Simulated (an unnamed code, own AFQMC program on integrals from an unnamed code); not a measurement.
# Al2H3 (doublet): AFQMC on the coupled-cluster ladder at scale of all distances = 1.999, cc-pVDZ

How near does AFQMC come to the top of the ladder for Al2H3 (doublet)?

The runs use the unnamed code, Gaussian basis, and an in-house AFQMC program on its integrals; all values are calculated; cc-pVDZ, frozen cores.

To be run: PBE (unrestricted); r2SCAN (unrestricted); PBE0 (unrestricted); B3LYP (unrestricted); wB97M-V (unrestricted); B2PLYP (unrestricted); CCSD(T) on UHF; CCSDT(Q) on UHF; Phaseless AFQMC, CISD trial on UHF; Phaseless AFQMC, single-determinant trial on UHF; CCSD(T) on ROHF; CCSDT(Q) on ROHF; Phaseless AFQMC, single-determinant trial on ROHF.

2 further runs of the same task are left out: 2 that didn't finish.

## Step 1: The system

The geometry derives from a PBE0/def2-TZVP stationary point (not a proven minimum). All distances are scaled together.

5 atoms, charge 0, spin multiplicity 2.

Atoms are counted from 1 here; the program's logs count them from 0.

No contacts short enough for the rule that draws bonds.

Geometry (Å):

```xyz
5

Al    0.0000    0.0000    2.4148
Al    0.0000    0.0000   -2.4938
H     0.0000    2.8069    3.8920
H     0.0000   -2.8069    3.8920
H     0.0000    0.0000   -5.6710
```

## Step 2: PBE (unrestricted)

in.yaml

```yaml
crystal:
  periodic: [false, false, false]
  atoms:
    - {symbol: Al, position_ang: [0.000000, 0.000000, 2.414828]}
    - {symbol: Al, position_ang: [0.000000, 0.000000, -2.493764]}
    - {symbol: H, position_ang: [0.000000, 2.806949, 3.892009]}
    - {symbol: H, position_ang: [0.000000, -2.806949, 3.892009]}
    - {symbol: H, position_ang: [0.000000, 0.000000, -5.670969]}
basis:
  gaussian: {orbitals: cc-pVDZ}
magnetization: {spin_polarized: true, initial_magnetization: 1}
hamiltonian: {xc: {name: PBE}}
output: {orbitals: {seedname: orbitals}}
```

The run is started by

```sh
$ dft run in.yaml --threads 1 --pin off --events-out ev --progress --plain --max-ram 1382MiB
```

What it wrote:

```text
Functional definition: PBE
  name "PBE"
  cite "Perdew, Burke & Ernzerhof, Phys. Rev. Lett. 77, 3865 (1996) doi:10.1103/PhysRevLett.77.3865"
  parent pbe
  parameter kappa = 0.804
  parameter beta = 0.06672455060314922
  exchange = pbe_x(kappa = kappa, mu = beta*pi^2/3)
  correlation = pbe_c(beta = beta)
490 factors; integrals over basis functions are off by at most 5.4e-4 eV
mean field evaluation 1: about -13219.0738 eV, gradient 1.7e1 eV
mean field evaluation 2: about -13171.2888 eV, gradient 4.4e1 eV
mean field evaluation 4: about -13203.9630 eV, gradient 1.3e1 eV
mean field evaluation 8: about -13224.0968 eV, gradient 4.1e0 eV
mean field evaluation 16: about -13222.6203 eV, gradient 6.7e0 eV
mean field evaluation 32: about -13224.8744 eV, gradient 1.1e-1 eV
mean field evaluation 64: about -13223.7605 eV, gradient 4.6e0 eV
mean field evaluation 96: about -13224.1642 eV, gradient 1.6e-2 eV
mean field evaluation 128: about -13224.3641 eV, gradient 9.7e-1 eV
mean field evaluation 160: about -13222.1921 eV, gradient 6.6e0 eV
mean field evaluation 192: about -13224.7720 eV, gradient 1.4e0 eV
mean field evaluation 224: about -13224.2985 eV, gradient 4.3e-4 eV
mean field evaluation 256: about -13224.3075 eV, gradient 6.4e-2 eV
mean field -13224.91290064 eV, -486.0065849305 hartree, gradient 2.4e-5 eV, S^2 1.290599; 25 other end points of the search recorded, 0 dependent functions left out
reference -13224.91295493 eV, -486.0065869258 hartree; 15, 14 occupied and 36, 37 virtual orbitals, 490 factors
Total energy: -13224.91295493 eV, -486.0065869258 hartree
```

Wall time 13 s (1 thread of Intel Xeon 6975P-C (Granite Rapids), shared host).

From the report: ⟨S²⟩ of the determinant 1.291 (pure doublet: 0.75). The determinant is far from a pure spin state, so its energy mixes those of several spin states (harmless only where they are near-degenerate, as at dissociation).

## Step 3: r2SCAN (unrestricted)

Edit in.yaml of step 2 so:

```diff
@@ -11,3 +11,2 @@
 magnetization: {spin_polarized: true, initial_magnetization: 1}
-hamiltonian: {xc: {name: PBE}}
-output: {orbitals: {seedname: orbitals}}
+hamiltonian: {xc: {name: r2SCAN}}
```

Same command.

What it wrote, cut to the lines that bear on the results:

```text
Functional definition: r2SCAN
  name "r2SCAN"
  cite "Furness, Kaplan, Ning, Perdew & Sun, J. Phys. Chem. Lett. 11, 8208 (2020) doi:10.1021/acs.jpclett.0c02405"
  cite "Furness, Kaplan, Ning, Perdew & Sun, J. Phys. Chem. Lett. 11, 9248 (2020) doi:10.1021/acs.jpclett.0c03077"
  parent r2scan
[...]
490 factors; integrals over basis functions are off by at most 5.4e-4 eV
[...]
mean field -13230.70795903 eV, -486.2195493984 hartree, gradient 1.4e-5 eV, S^2 1.731935; 21 other end points of the search recorded, 0 dependent functions left out
reference -13230.70797971 eV, -486.2195501582 hartree; 15, 14 occupied and 36, 37 virtual orbitals, 490 factors
Total energy: -13230.70797971 eV, -486.2195501582 hartree
```

It took 24 s on 1 thread of Intel Xeon 6975P-C (Granite Rapids), shared host.

From the report: ⟨S²⟩ of the determinant 1.732 (pure doublet: 0.75). The determinant is far from a pure spin state, so its energy mixes those of several spin states (harmless only where they are near-degenerate, as at dissociation).

## Step 4: PBE0 (unrestricted)

Edit in.yaml of step 3 so:

```diff
@@ -11,2 +11,3 @@
 magnetization: {spin_polarized: true, initial_magnetization: 1}
-hamiltonian: {xc: {name: r2SCAN}}
+hamiltonian: {xc: {name: PBE0}}
+output: {orbitals: {seedname: orbitals}}
```

Launched as before.

What it wrote, cut to the lines that bear on the results:

```text
Functional definition: PBE0
  name "PBE0"
  cite "Adamo & Barone, J. Chem. Phys. 110, 6158 (1999) doi:10.1063/1.478522"
  cite "Perdew, Burke & Ernzerhof, Phys. Rev. Lett. 77, 3865 (1996) doi:10.1103/PhysRevLett.77.3865"
  parent pbe
[...]
490 factors; integrals over basis functions are off by at most 5.4e-4 eV
[...]
mean field -13225.90751741 eV, -486.0431364228 hartree, gradient 1.3e-5 eV, S^2 1.708937; 14 other end points of the search recorded, 0 dependent functions left out
reference -13225.90755947 eV, -486.0431379684 hartree; 15, 14 occupied and 36, 37 virtual orbitals, 490 factors
Total energy: -13225.90755947 eV, -486.0431379684 hartree
```

It took 14 s on 1 thread of Intel Xeon 6975P-C (Granite Rapids), shared host.

From the report: ⟨S²⟩ of the determinant 1.709 (pure doublet: 0.75). The determinant is far from a pure spin state, so its energy mixes those of several spin states (harmless only where they are near-degenerate, as at dissociation).

## Step 5: B3LYP (unrestricted)

Edit in.yaml of step 4 so:

```diff
@@ -11,3 +11,2 @@
 magnetization: {spin_polarized: true, initial_magnetization: 1}
-hamiltonian: {xc: {name: PBE0}}
-output: {orbitals: {seedname: orbitals}}
+hamiltonian: {xc: {name: B3LYP}}
```

The command is unchanged.

What it wrote, cut to the lines that bear on the results:

```text
Functional definition: B3LYP
  name "B3LYP"
  cite "Stephens, Devlin, Chabalowski & Frisch, J. Phys. Chem. 98, 11623 (1994) doi:10.1021/j100096a001"
  cite "Becke, Phys. Rev. A 38, 3098 (1988) doi:10.1103/PhysRevA.38.3098"
  cite "Lee, Yang & Parr, Phys. Rev. B 37, 785 (1988) doi:10.1103/PhysRevB.37.785"
  cite "Vosko, Wilk & Nusair, Can. J. Phys. 58, 1200 (1980) doi:10.1139/p80-159"
[...]
490 factors; integrals over basis functions are off by at most 5.4e-4 eV
[...]
mean field -13233.93463794 eV, -486.3381276612 hartree, gradient 3.2e-5 eV, S^2 1.478822; 20 other end points of the search recorded, 0 dependent functions left out
reference -13233.93497589 eV, -486.3381400805 hartree; 15, 14 occupied and 36, 37 virtual orbitals, 490 factors
Total energy: -13233.93497589 eV, -486.3381400805 hartree
```

Run time: 13 s. Hardware: 1 thread of Intel Xeon 6975P-C (Granite Rapids), shared host.

From the report: ⟨S²⟩ of the determinant 1.479 (pure doublet: 0.75). The determinant is far from a pure spin state, so its energy mixes those of several spin states (harmless only where they are near-degenerate, as at dissociation).

## Step 6: wB97M-V (unrestricted)

Edit in.yaml of step 5 so:

```diff
@@ -11,2 +11,3 @@
 magnetization: {spin_polarized: true, initial_magnetization: 1}
-hamiltonian: {xc: {name: B3LYP}}
+hamiltonian: {xc: {name: wB97M-V}}
+output: {orbitals: {seedname: orbitals}}
```

Launched as before.

What it wrote, cut to the lines that bear on the results:

```text
Functional definition: wB97M-V
  name "wB97M-V"
  cite "Mardirossian & Head-Gordon, J. Chem. Phys. 144, 214110 (2016) doi:10.1063/1.4952647"
  cite "Becke, J. Chem. Phys. 107, 8554 (1997) doi:10.1063/1.475007"
  cite "Vydrov & Van Voorhis, J. Chem. Phys. 133, 244103 (2010) doi:10.1063/1.3521275"
  # Of w^i u^j: cxij and so on, Table III.
[...]
  gx(w, u) = 1 - cx + cx01*u + cx10*w
  gss(w, u) = css00 + css04*u^4 + css10*w + css20*w^2 + css43*w^4*u^3
  gos(w, u) = cos00 + cos10*w + (cos20 + cos21*u)*w^2 + (cos60 + cos61*u)*w^6
[...]
      + integral(e_c_pw_mod_opposite_spin*gos(b97_w_opposite, b97_u_opposite)) + vv10(b, c)
490 factors; integrals over basis functions are off by at most 5.4e-4 eV
192 factors; integrals over basis functions are off by at most 4.0e-5 eV
[...]
mean field -13230.75104515 eV, -486.2211327839 hartree, gradient 2.3e-5 eV, S^2 1.549494; 14 other end points of the search recorded, 0 dependent functions left out
reference -13230.75110440 eV, -486.2211349616 hartree; 15, 14 occupied and 36, 37 virtual orbitals, 490 factors
Total energy: -13230.75110440 eV, -486.2211349616 hartree
```

It took 67 s on 1 thread of Intel Xeon 6975P-C (Granite Rapids), shared host; peak memory 0.27 GiB.

From the report: ⟨S²⟩ of the determinant 1.549 (pure doublet: 0.75). The determinant is far from a pure spin state, so its energy mixes those of several spin states (harmless only where they are near-degenerate, as at dissociation).

## Step 7: B2PLYP (unrestricted)

Edit in.yaml of step 6 so:

```diff
@@ -11,3 +11,3 @@
 magnetization: {spin_polarized: true, initial_magnetization: 1}
-hamiltonian: {xc: {name: wB97M-V}}
-output: {orbitals: {seedname: orbitals}}
+hamiltonian: {xc: {name: B2PLYP}}
+correlation: {electrons: outside_noble_gas}
```

The command is unchanged.

What it wrote, cut to the lines that bear on the results:

```text
Functional definition: B2PLYP
  name "B2PLYP"
  cite "Grimme, J. Chem. Phys. 124, 034108 (2006) doi:10.1063/1.2148954"
  cite "Becke, Phys. Rev. A 38, 3098 (1988) doi:10.1103/PhysRevA.38.3098"
  cite "Lee, Yang & Parr, Phys. Rev. B 37, 785 (1988) doi:10.1103/PhysRevB.37.785"
[...]
490 factors; integrals over basis functions are off by at most 5.4e-4 eV
[...]
mean field -13224.82839074 eV, -486.0034792492 hartree, gradient 3.4e-6 eV, S^2 1.947450; 17 other end points of the search recorded, 0 dependent functions left out
10 core orbitals not correlated: weight in the atoms' cores, before any rotation towards them, 1.000 or more for the frozen orbitals, at most 0.000 for the correlated occupied ones
reference -13224.82860860 eV, -486.0034872553 hartree; 5, 4 occupied and 36, 37 virtual orbitals, 490 factors
second order -2.86687840 eV of doubles, -0.00000000 eV of singles
Total energy: -13225.60266577 eV, -486.0319333316 hartree
```

Run time: 10 s. Hardware: 1 thread of Intel Xeon 6975P-C (Granite Rapids), shared host.

From the report: ⟨S²⟩ of the determinant 1.947 (pure doublet: 0.75). The determinant is far from a pure spin state, so its energy mixes those of several spin states (harmless only where they are near-degenerate, as at dissociation).

## Step 8: CCSD(T) on UHF

Edit in.yaml of step 7 so:

```diff
@@ -11,3 +11,2 @@
 magnetization: {spin_polarized: true, initial_magnetization: 1}
-hamiltonian: {xc: {name: B2PLYP}}
-correlation: {electrons: outside_noble_gas}
+correlation: {method: ccsd_t, electrons: outside_noble_gas, hamiltonian_folder: ham}
```

The command is unchanged.

What it wrote, cut to the lines that bear on the results:

```text
Functional definition: HF
  name "HF"
  cite "Fock, Z. Phys. 61, 126 (1930) doi:10.1007/BF01340294"
  parent pbe
[...]
490 factors; integrals over basis functions are off by at most 5.4e-4 eV
[...]
mean field -13204.64011974 eV, -485.2615739738 hartree, gradient 2.4e-6 eV, S^2 2.396271; 80 other end points of the search recorded, 0 dependent functions left out
determinant -13204.64011974 eV, -485.2615739738 hartree, with singles and doubles -13207.69695034 eV, -485.3739104266 hartree
determinant -13204.61745840 eV, -485.2607411850 hartree, with singles and doubles -13207.68708564 eV, -485.3735479056 hartree
determinant -13204.49391125 eV, -485.2562009109 hartree, with singles and doubles -13207.50198545 eV, -485.3667455990 hartree
determinant -13204.46138972 eV, -485.2550057669 hartree, with singles and doubles -13207.48727862 eV, -485.3662051328 hartree
[...]
determinant -13203.72045926 eV, -485.2277770748 hartree, with singles and doubles -13207.65542088 eV, -485.3723842468 hartree
determinant -13203.72045926 eV, -485.2277770748 hartree, with singles and doubles -13207.78426061 eV, -485.3771190196 hartree
determinant -13203.72005656 eV, -485.2277622756 hartree, with singles and doubles -13207.75580779 eV, -485.3760733980 hartree
10 core orbitals not correlated: weight in the atoms' cores, before any rotation towards them, 1.000 or more for the frozen orbitals, at most 0.000 for the correlated occupied ones
reference -13204.64011974 eV, -485.2615739738 hartree; 5, 4 occupied and 36, 37 virtual orbitals, 490 factors
second order -1.86340888 eV of doubles, -0.00000000 eV of singles
cycle   1  -3.21945134 eV  change    2.6e-6 eV  update   5.5e-6
[...]
cycle   6  -3.21942584 eV  change    6.1e-6 eV  update   1.4e-6
perturbative correction -0.14174957 eV, -0.0052092005 hartree
Total energy: -13208.00129514 eV, -485.3850948916 hartree
```

Wall time 49 s (1 thread of Intel Xeon 6975P-C (Granite Rapids), shared host).

From the report: ⟨S²⟩ of the determinant 2.396 (pure doublet: 0.75); correlation -3.3612 eV; T1 0.088; largest double amplitude 0.20. The determinant is far from a pure spin state, so its energy mixes those of several spin states (harmless only where they are near-degenerate, as at dissociation).

This run also writes the integrals to the folder ham.

## Step 9: CCSDT(Q) on UHF

Edit in.yaml of step 8 so:

```diff
@@ -11,2 +11,2 @@
 magnetization: {spin_polarized: true, initial_magnetization: 1}
-correlation: {method: ccsd_t, electrons: outside_noble_gas, hamiltonian_folder: ham}
+correlation: {method: ccsdt_q, electrons: outside_noble_gas}
```

The command is unchanged.

What it wrote, cut to the lines that bear on the results:

```text
Functional definition: HF
  name "HF"
  cite "Fock, Z. Phys. 61, 126 (1930) doi:10.1007/BF01340294"
  parent pbe
[...]
904 factors; integrals over basis functions are off by at most 1.8e-7 eV
[...]
mean field -13204.64015298 eV, -485.2615751954 hartree, gradient 2.4e-6 eV, S^2 2.396274; 80 other end points of the search recorded, 0 dependent functions left out
determinant -13204.64015298 eV, -485.2615751954 hartree, with singles and doubles -13207.69697885 eV, -485.3739114744 hartree
determinant -13204.61747623 eV, -485.2607418404 hartree, with singles and doubles -13207.68710487 eV, -485.3735486121 hartree
determinant -13204.49397800 eV, -485.2562033641 hartree, with singles and doubles -13207.50204643 eV, -485.3667478397 hartree
determinant -13204.46146895 eV, -485.2550086783 hartree, with singles and doubles -13207.48734210 eV, -485.3662074659 hartree
[...]
determinant -13203.72005392 eV, -485.2277621787 hartree, with singles and doubles -13207.75583573 eV, -485.3760744245 hartree
determinant -13202.74598046 eV, -485.1919656391 hartree, with singles and doubles -13207.80395453 eV, -485.3778427580 hartree
determinant -13201.19636795 eV, -485.1350184299 hartree, with singles and doubles -13206.33264158 eV, -485.3237730043 hartree
10 core orbitals not correlated: weight in the atoms' cores, before any rotation towards them, 1.000 or more for the frozen orbitals, at most 0.000 for the correlated occupied ones
reference -13204.64015298 eV, -485.2615751954 hartree; 5, 4 occupied and 36, 37 virtual orbitals, 904 factors
second order -1.86344059 eV of doubles, -0.00000000 eV of singles
cycle   1  -2.45618015 eV  change   -5.9e-1 eV  update   1.0e-1
[...]
cycle  47  -3.54540396 eV  change   -1.2e-7 eV  update   3.6e-7
perturbative correction -0.01881341 eV, -0.0006913799 hartree
Total energy: -13208.20437034 eV, -485.3925577676 hartree
```

It took 1.9 min on 1 thread of Intel Xeon 6975P-C (Granite Rapids), shared host; peak memory 0.44 GiB.

From the report: ⟨S²⟩ of the determinant 2.396 (pure doublet: 0.75); correlation -3.5642 eV; T1 0.131; largest double amplitude 0.33. The determinant is far from a pure spin state, so its energy mixes those of several spin states (harmless only where they are near-degenerate, as at dissociation).

## Step 10: Phaseless AFQMC, CISD trial on UHF

It reads the integrals that the CCSD(T) run on this determinant wrote.

The run is started by

```sh
$ afqmc ham --method phaseless --trial cisd --walkers 60 --populations 1 --least-time 40 --time-step 0.005 --steps-per-block 50 --equilibration-blocks 40 --max-blocks 300 --target-error 0.00072 --factor-cut 1e-05 --start spin_pure --seed 2221 --release-times 0.24,0.51,0.99,1.62,2.4 --release-step 0.03 --release-every 4 --taylor-order 6
```

What it wrote:

```text
orbitals 41  electrons 5 4  factors 248 of 490
reference energy -485.26157397 Eh
CCSD correlation -0.11831130 Eh in 29 cycles, weight of the determinant in the CISD state 0.6283
energy of the start -485.332233 Eh
 block  time / (1/Eh)  mean weight  energy / Eh
     1     0.250  1.0001  -485.342477
     2     0.500  1.0008  -485.350725
     3     0.750  0.9990  -485.355456
     4     1.000  1.0008  -485.356805
     5     1.250  1.0004  -485.362331
     6     1.500  1.0002  -485.367867
     7     1.750  1.0006  -485.370013
     8     2.000  1.0013  -485.373973
     9     2.250  0.9995  -485.378606
    10     2.500  1.0020  -485.379231
    13     3.250  0.9999  -485.379936
    19     4.750  1.0006  -485.383969
    25     6.250  0.9998  -485.382466
    31     7.750  1.0014  -485.389420
    37     9.250  0.9971  -485.390044
    43    10.750  0.9997  -485.381325
    49    12.250  1.0001  -485.382949
    55    13.750  1.0008  -485.390537
    61    15.250  0.9998  -485.388378
    67    16.750  0.9999  -485.384878
    73    18.250  0.9999  -485.386749
    79    19.750  1.0007  -485.388997
    85    21.250  0.9994  -485.384682
    91    22.750  0.9995  -485.386716
    97    24.250  0.9982  -485.396069
   103    25.750  0.9994  -485.387159
   109    27.250  1.0014  -485.379179
   115    28.750  1.0000  -485.379003
   121    30.250  0.9996  -485.378937
   127    31.750  1.0007  -485.380469
   133    33.250  1.0016  -485.388926
   139    34.750  0.9959  -485.386562
   145    36.250  0.9998  -485.396112
   151    37.750  1.0010  -485.389956
   157    39.250  1.0004  -485.380472
   163    40.750  0.9983  -485.380878
   169    42.250  1.0012  -485.386166
   175    43.750  1.0000  -485.390137
   181    45.250  1.0007  -485.395950
   187    46.750  1.0006  -485.378358
   193    48.250  1.0008  -485.387037
   199    49.750  0.9984  -485.381295
   205    51.250  0.9999  -485.382579
   211    52.750  1.0001  -485.389321
   217    54.250  0.9962  -485.394310
   223    55.750  0.9998  -485.387273
   229    57.250  0.9997  -485.396389
   235    58.750  1.0017  -485.382598
   241    60.250  1.0008  -485.381183
   247    61.750  1.0011  -485.390951
   253    63.250  0.9998  -485.383421
   259    64.750  1.0000  -485.392129
blocks merged  error / Eh  count
     1  0.000363  220
     2  0.000468  110
     4  0.000583  55
     8  0.000693  27
    16  0.000712  13
released: time / (1/Eh)  energy / Eh  error  mean overlap
  0.24  -485.387192  0.000803  0.9906
  0.51  -485.387584  0.000734  0.9955
  0.99  -485.389144  0.001066  0.9914
  1.62  -485.388926  0.001135  0.9962
  2.40  -485.388321  0.001408  1.0244
energy -485.386790 +/- 0.000693 Eh
```

Energy -13208.0474 ± 0.0189 eV. Caveats: constraint bias not in the error.

## Step 11: Phaseless AFQMC, single-determinant trial on UHF

It reads the integrals that the CCSD(T) run on this determinant wrote.

The run is started by

```sh
$ afqmc ham --method phaseless --trial hf --walkers 120 --populations 1 --least-time 40 --time-step 0.005 --steps-per-block 20 --equilibration-blocks 160 --max-blocks 600 --target-error 0.00216 --factor-cut 1e-05 --start spin_pure --seed 1361 --taylor-order 6
```

What it wrote:

```text
orbitals 41  electrons 5 4  factors 248 of 490
reference energy -485.26157397 Eh
CCSD correlation -0.11831130 Eh in 29 cycles, weight of the determinant in the CISD state 0.6283
energy of the start -485.275663 Eh
 block  time / (1/Eh)  mean weight  energy / Eh
     1     0.100  1.0000  -485.287259
     2     0.200  1.0002  -485.296138
     3     0.300  1.0006  -485.304166
     4     0.400  1.0007  -485.311182
     5     0.500  0.9999  -485.316518
     6     0.600  1.0006  -485.322325
     7     0.700  0.9998  -485.326128
     8     0.800  0.9996  -485.332113
     9     0.900  0.9999  -485.336782
    10     1.000  0.9998  -485.341220
    15     1.500  0.9999  -485.352522
    29     2.900  0.9994  -485.371421
    43     4.300  1.0002  -485.370373
    57     5.700  0.9996  -485.413737
    71     7.100  1.0007  -485.386125
    85     8.500  1.0004  -485.400294
    99     9.900  0.9996  -485.395740
   113    11.300  0.9998  -485.386882
   127    12.700  0.9998  -485.386406
   141    14.100  1.0012  -485.393046
   155    15.500  0.9995  -485.382139
   169    16.900  1.0001  -485.385473
   183    18.300  0.9999  -485.384852
   197    19.700  1.0012  -485.379827
   211    21.100  1.0004  -485.390832
   225    22.500  0.9982  -485.395061
   239    23.900  1.0001  -485.386863
   253    25.300  1.0008  -485.380585
   267    26.700  1.0006  -485.386870
   281    28.100  1.0003  -485.396974
   295    29.500  1.0008  -485.381209
   309    30.900  1.0001  -485.378155
   323    32.300  1.0008  -485.390964
   337    33.700  0.9999  -485.393915
   351    35.100  0.9997  -485.383732
   365    36.500  0.9997  -485.399587
   379    37.900  1.0006  -485.389602
   393    39.300  1.0002  -485.383752
   407    40.700  0.9991  -485.387674
   421    42.100  1.0012  -485.392149
   435    43.500  1.0004  -485.397930
   449    44.900  0.9999  -485.370311
   463    46.300  1.0001  -485.376577
   477    47.700  0.9995  -485.377027
   491    49.100  0.9994  -485.370889
   505    50.500  0.9983  -485.395719
   519    51.900  1.0023  -485.390557
   533    53.300  1.0019  -485.394429
   547    54.700  0.9997  -485.398557
blocks merged  error / Eh  count
     1  0.000420  400
     2  0.000552  200
     4  0.000735  100
     8  0.000941  50
    16  0.001160  25
    32  0.001100  12
energy -485.385769 +/- 0.001160 Eh
```

Energy -13208.0196 ± 0.0316 eV. Caveats: constraint bias not in the error.

[end of part 1 of 2]
